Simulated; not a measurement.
With plane-wave PAW PBE, Tl in the hcp (Mg type) structure (P6_3/mmc) relaxes to a = 3.618 Å, c = 5.558 Å. Tl has 12 nearest neighbours from 3.48 Å (anticuboctahedral).

Electronic character: metallic (no gap).

Measured, for comparison: V (Å³/atom) 27.99 [static lattice; 0 K; as given in K. Lejaeghere, V. Van Speybroeck, G. Van Oost et al., Critical reviews in solid state and materials sciences (2013), arXiv:1204.2733] against 31.50. The calculation is for a static lattice.

The cell was relaxed with PBE under the symmetry of its start. The volume lies 13 % above the measured one (static lattice; 0 K; as given in K. Lejaeghere, V. Van Speybroeck, G. Van Oost et al., Critical reviews in solid state and materials sciences (2013), arXiv:1204.2733). Axis ratios of metals converge slowly with the k-mesh, so a and c are less sure than the volume. Spin–orbit coupling is left out wherever it is not named.

Potentials: the earlier of the program's two PAW sets.
